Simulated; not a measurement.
# C₃H₅NS: single points with varied inputs, part 2 of 2

Gaussian basis; the settings change from run to run. Earlier steps stand in the parts before.

## Step 7: B2GP-PLYP/cc-pVTZ-DK

Contents of in.yaml:

```yaml
crystal:
  periodic: [false, false, false]
  atoms:
    - {symbol: C, position_ang: [-0.581829, -0.040640, 2.381191]}
    - {symbol: C, position_ang: [-0.128542, -0.666046, 1.453968]}
    - {symbol: S, position_ang: [0.524202, -1.518322, 0.172586]}
    - {symbol: C, position_ang: [-0.007236, -0.388384, -1.215702]}
    - {symbol: N, position_ang: [0.446062, 0.951444, -1.165155]}
    - {symbol: H, position_ang: [-0.991194, 0.489809, 3.207885]}
    - {symbol: H, position_ang: [0.375482, -0.899826, -2.100918]}
    - {symbol: H, position_ang: [-1.095981, -0.421275, -1.231551]}
    - {symbol: H, position_ang: [0.086444, 1.430914, -0.349031]}
    - {symbol: H, position_ang: [1.455791, 1.011129, -1.150373]}
basis:
  gaussian: {orbitals: cc-pVTZ-DK}
hamiltonian: {xc: {name: B2GP-PLYP}}
output: {forces: true}
```

Command:

```bash
dft run in.yaml --threads 4 --pin off --events-out ev --progress --plain --max-ram 10444MiB
```

The log of the run, cut to the lines that bear on the results:

```text
Functional definition: B2GP-PLYP
  name "B2GP-PLYP"
  cite "Karton, Tarnopolsky, Lamère, Schatz & Martin, J. Phys. Chem. A 112, 12868 (2008) doi:10.1021/jp801805p"
  cite "Becke, Phys. Rev. A 38, 3098 (1988) doi:10.1103/PhysRevA.38.3098"
  cite "Lee, Yang & Parr, Phys. Rev. B 37, 785 (1988) doi:10.1103/PhysRevB.37.785"
[...]
1284 factors; integrals over basis functions are off by at most 1.2e-3 eV
[...]
mean field -15529.97568282 eV, -570.7160797482 hartree, gradient 6.6e-6 eV, S^2 0.000000; 0 other end points of the search recorded, 0 dependent functions left out
9 core orbitals not correlated: weight in the atoms' cores, before any rotation towards them, 1.000 or more for the frozen orbitals, at most 0.000 for the correlated occupied ones
reference -15529.97579906 eV, -570.7160840197 hartree; 14, 14 occupied and 201, 201 virtual orbitals, 1284 factors
[...]
Relativity: scalar
Atom 0 at    -0.581829    -0.040640     2.381191 Å, force    -0.208673     0.272912     0.413088 eV/Å
Atom 1 at    -0.128542    -0.666046     1.453968 Å, force    -0.050987     0.062642     0.080646 eV/Å
Atom 2 at     0.524202    -1.518322     0.172586 Å, force     0.217826    -0.318656    -0.221967 eV/Å
Atom 3 at    -0.007236    -0.388384    -1.215702 Å, force    -0.210983    -0.232563    -0.221543 eV/Å
Atom 4 at     0.446062     0.951444    -1.165155 Å, force     0.106765     0.308109     0.043413 eV/Å
Atom 5 at    -0.991194     0.489809     3.207885 Å, force     0.088380    -0.112907    -0.174117 eV/Å
Atom 6 at     0.375482    -0.899826    -2.100918 Å, force    -0.059515     0.096098     0.143487 eV/Å
Atom 7 at    -1.095981    -0.421275    -1.231551 Å, force     0.177420     0.023300     0.002877 eV/Å
Atom 8 at     0.086444     1.430914    -0.349031 Å, force     0.073553    -0.075685    -0.099061 eV/Å
Atom 9 at     1.455791     1.011129    -1.150373 Å, force    -0.133786    -0.023250     0.033176 eV/Å
Dipole moment:     0.006452     0.211760    -0.085026 e Å
```

It took 14 s on 4 threads, shared host; peak memory 0.73 GiB.

Largest force 0.537 eV/Å, dipole 1.10 D.

## Step 8: wB97X-V/cc-pVTZ

This run has coordinates scaled by 1.12.

Contents of in.yaml:

```yaml
crystal:
  periodic: [false, false, false]
  atoms:
    - {symbol: C, position_ang: [-0.651649, -0.045517, 2.666934]}
    - {symbol: C, position_ang: [-0.143967, -0.745972, 1.628444]}
    - {symbol: S, position_ang: [0.587107, -1.700521, 0.193296]}
    - {symbol: C, position_ang: [-0.008104, -0.434990, -1.361586]}
    - {symbol: N, position_ang: [0.499589, 1.065617, -1.304973]}
    - {symbol: H, position_ang: [-1.110137, 0.548586, 3.592831]}
    - {symbol: H, position_ang: [0.420540, -1.007806, -2.353028]}
    - {symbol: H, position_ang: [-1.227498, -0.471828, -1.379337]}
    - {symbol: H, position_ang: [0.096817, 1.602623, -0.390915]}
    - {symbol: H, position_ang: [1.630486, 1.132464, -1.288418]}
basis:
  gaussian: {orbitals: cc-pVTZ}
hamiltonian: {xc: {name: wB97X-V}}
output: {forces: true}
```

Launched as before.

The log of the run, cut to the lines that bear on the results:

```text
Functional definition: wB97X-V
  name "wB97X-V"
  cite "Mardirossian & Head-Gordon, Phys. Chem. Chem. Phys. 16, 9904 (2014) doi:10.1039/C3CP54374A"
  cite "Becke, J. Chem. Phys. 107, 8554 (1997) doi:10.1063/1.475007"
  cite "Vydrov & Van Voorhis, J. Chem. Phys. 133, 244103 (2010) doi:10.1063/1.3521275"
[...]
      + integral(e_c_pw_opposite_spin*poly(b97_u_opposite, cos0, cos1)) + vv10(b, c)
1251 factors; their error is unknown
294 factors; integrals over basis functions are off by at most 1.1e-5 eV
[...]
mean field -15511.36172713 eV, -570.0320294934 hartree, gradient 7.0e-5 eV, S^2 0.000000; 0 other end points of the search recorded, 0 dependent functions left out
[...]
reference -15511.36172515 eV, -570.0320294206 hartree; 23, 23 occupied and 201, 201 virtual orbitals, 1251 factors
Total energy: -15511.36172515 eV, -570.0320294206 hartree
Atom 0 at    -0.651649    -0.045517     2.666934 Å, force     2.693780    -3.772632    -5.552820 eV/Å
Atom 1 at    -0.143967    -0.745972     1.628444 Å, force    -2.688200     3.825111     5.389045 eV/Å
Atom 2 at     0.587107    -1.700521     0.193296 Å, force    -2.024151     3.316687     0.840040 eV/Å
Atom 3 at    -0.008104    -0.434990    -1.361586 Å, force    -0.142849     0.780040    -0.498441 eV/Å
Atom 4 at     0.499589     1.065617    -1.304973 Å, force     0.764113    -1.551596     2.172777 eV/Å
Atom 5 at    -1.110137     0.548586     3.592831 Å, force     1.357826    -1.780817    -2.739205 eV/Å
Atom 6 at     0.420540    -1.007806    -2.353028 Å, force    -0.952002     1.595855     2.708474 eV/Å
Atom 7 at    -1.227498    -0.471828    -1.379337 Å, force     3.306044     0.222629     0.226467 eV/Å
Atom 8 at     0.096817     1.602623    -0.390915 Å, force     1.424828    -2.114443    -2.775308 eV/Å
Atom 9 at     1.630486     1.132464    -1.288418 Å, force    -3.739390    -0.520834     0.228972 eV/Å
Dipole moment:    -0.001827     0.243420    -0.157649 e Å
```

It took 8 s on 4 threads, shared host; peak memory 0.71 GiB.

Largest force 7.233 eV/Å, dipole 1.39 D.

## Step 9: MP2/def2-SVP

Set apart from the defaults: atoms shaken by 0.03 Å, high accuracy, the search for lower states set to light.

Contents of in.yaml:

```yaml
crystal:
  periodic: [false, false, false]
  atoms:
    - {symbol: C, position_ang: [-0.555846, 0.027710, 2.397478]}
    - {symbol: C, position_ang: [-0.170469, -0.641370, 1.477995]}
    - {symbol: S, position_ang: [0.493704, -1.528609, 0.159170]}
    - {symbol: C, position_ang: [0.029734, -0.419237, -1.228892]}
    - {symbol: N, position_ang: [0.484280, 0.936238, -1.134782]}
    - {symbol: H, position_ang: [-0.992181, 0.519731, 3.227813]}
    - {symbol: H, position_ang: [0.392269, -0.869704, -2.072177]}
    - {symbol: H, position_ang: [-1.150332, -0.378041, -1.268502]}
    - {symbol: H, position_ang: [0.042279, 1.388112, -0.344329]}
    - {symbol: H, position_ang: [1.511836, 0.956410, -1.160111]}
basis:
  gaussian: {orbitals: def2-SVP}
hamiltonian: {xc: {name: HF}}
correlation: {method: mp2}
accuracy: high
scf: {lower_state_search: light}
```

Same command.

The log of the run:

```text
Functional definition: HF
  name "HF"
  cite "Fock, Z. Phys. 61, 126 (1930) doi:10.1007/BF01340294"
  parent pbe
  exchange = exact_x
  correlation = 0
2303 factors; integrals over basis functions are off by at most 4.1e-9 eV
mean field evaluation 1: about -15456.8757 eV, gradient 3.3e1 eV
mean field evaluation 2: about -15456.8866 eV, gradient 3.3e1 eV
mean field evaluation 4: about -15459.9133 eV, gradient 4.2e0 eV
mean field evaluation 8: about -15459.9783 eV, gradient 1.2e-1 eV
mean field -15459.97842830 eV, -568.1437280905 hartree, gradient 1.9e-8 eV, S^2 0.000000; 0 other end points of the search recorded, 0 dependent functions left out
9 core orbitals not correlated: weight in the atoms' cores, before any rotation towards them, 1.000 or more for the frozen orbitals, at most 0.000 for the correlated occupied ones
reference -15459.97842830 eV, -568.1437280905 hartree; 14, 14 occupied and 76, 76 virtual orbitals, 2303 factors
second order -18.87425409 eV of doubles, -0.00000000 eV of singles
Total energy: -15478.85268239 eV, -568.8373441348 hartree
```

Wall time 2 s (4 threads, shared host).

## Step 10: PBE/def2-mTZVPP

This run has atoms shaken by 0.08 Å, D3(BJ) dispersion.

Contents of in.yaml:

```yaml
crystal:
  periodic: [false, false, false]
  atoms:
    - {symbol: C, position_ang: [-0.611329, 0.005581, 2.388641]}
    - {symbol: C, position_ang: [-0.252340, -0.572040, 1.633588]}
    - {symbol: S, position_ang: [0.512354, -1.392373, 0.235500]}
    - {symbol: C, position_ang: [0.077815, -0.448289, -1.261039]}
    - {symbol: N, position_ang: [0.370903, 0.994493, -1.156831]}
    - {symbol: H, position_ang: [-0.971586, 0.488499, 3.226473]}
    - {symbol: H, position_ang: [0.354742, -0.983850, -2.047052]}
    - {symbol: H, position_ang: [-1.001719, -0.499370, -1.282871]}
    - {symbol: H, position_ang: [0.013013, 1.440457, -0.329494]}
    - {symbol: H, position_ang: [1.314402, 1.116567, -1.240544]}
basis:
  gaussian: {orbitals: def2-mTZVPP}
hamiltonian: {xc: {name: PBE}, dispersion: d3bj}
output: {forces: true}
```

Launched as before.

The log of the run, cut to the lines that bear on the results:

```text
Functional definition: PBE
  name "PBE"
  cite "Perdew, Burke & Ernzerhof, Phys. Rev. Lett. 77, 3865 (1996) doi:10.1103/PhysRevLett.77.3865"
  parent pbe
[...]
1244 factors; their error is unknown
[...]
mean field -15502.95448273 eV, -569.7230689603 hartree, gradient 3.0e-5 eV, S^2 0.000000; 0 other end points of the search recorded, 0 dependent functions left out
[...]
reference -15502.95451565 eV, -569.7230701702 hartree; 23, 23 occupied and 110, 110 virtual orbitals, 1244 factors
Total energy: -15503.18157994 eV, -569.7314146288 hartree
Atom 0 at    -0.611329     0.005581     2.388641 Å, force   -12.264587    19.108753    25.991911 eV/Å
Atom 1 at    -0.252340    -0.572040     1.633588 Å, force    13.419233   -20.261299   -29.087077 eV/Å
Atom 2 at     0.512354    -1.392373     0.235500 Å, force     0.364814    -1.052134     2.112545 eV/Å
Atom 3 at     0.077815    -0.448289    -1.261039 Å, force    -3.159437     4.556462     5.032899 eV/Å
Atom 4 at     0.370903     0.994493    -1.156831 Å, force    -2.342975    -1.755005    -1.792154 eV/Å
Atom 5 at    -0.971586     0.488499     3.226473 Å, force    -0.569631     0.890245     1.124072 eV/Å
Atom 6 at     0.354742    -0.983850    -2.047052 Å, force     2.217839    -2.055180    -3.741425 eV/Å
Atom 7 at    -1.001719    -0.499370    -1.282871 Å, force    -0.771119    -0.100325    -0.144512 eV/Å
Atom 8 at     0.013013     1.440457    -0.329494 Å, force    -0.235333    -0.130083     0.535389 eV/Å
Atom 9 at     1.314402     1.116567    -1.240544 Å, force     3.341196     0.798566    -0.031647 eV/Å
Dipole moment:    -0.012757     0.211669    -0.061694 e Å
```

Wall time 1.5 s (4 threads, shared host).

Largest force 37.903 eV/Å, dipole 1.06 D.

## Step 11: The runs in one table

| level | charge | multiplicity | geometry | functions | energy (eV) | time |
| --- | --- | --- | --- | --- | --- | --- |
| revPBE/6-31G* | 1 | 2 | relaxed | 89 | -15503.551 | 4.2 s |
| B2PLYP/6-31++G** | -1 | 2 | shaken | 129 | -15505.676 | 33 s |
| SVWN5/def2-TZVPD | 0 | 1 | shaken | 239 | -15439.108 | 2.2 s |
| r2SCAN/aug-cc-pVDZ | 0 | 1 | relaxed | 164 | -15512.871 | 13 s |
| revPBE0/cc-pVTZ | 1 | 2 | scaled, point charge | 224 | -15497.492 | 15 s |
| B2GP-PLYP/cc-pVTZ-DK | 0 | 1 | relaxed | 224 | -15539.824 | 14 s |
| wB97X-V/cc-pVTZ | 0 | 1 | scaled | 224 | -15511.362 | 8 s |
| MP2/def2-SVP | 0 | 1 | shaken | 99 | -15478.853 | 2 s |
| PBE/def2-mTZVPP | 0 | 1 | shaken | 133 | -15503.182 | 1.5 s |

## Step 12: Outcome

The summary covers parts 1 to 2.

```
                                         quantity                   value
                                             runs                       9
                                         quickest  PBE/def2-mTZVPP, 1.5 s
                                          slowest  B2PLYP/6-31++G**, 33 s
spread of total energies, same state and geometry                 27.0 eV
                  dipole, same state and geometry          1.10 to 1.20 D
```

B2PLYP/6-31++G** took 22 times as long as PBE/def2-mTZVPP. The jobs differ in tasks and options as well as level. Total energies at one charge and spin differ by 27 eV between levels, so only differences within one level mean anything. Some of these runs are scalar-relativistic and others not, which shifts the totals of all-electron atoms past neon by eV; core potentials, where a basis has them, take the core out of the total altogether. At the PBE0-D4/def2-TZVP geometry and in the same state, runs without warnings or point charges leave forces up to 1.43 eV/Å (r2SCAN/aug-cc-pVDZ), against 37.9 eV/Å where the atoms were moved.
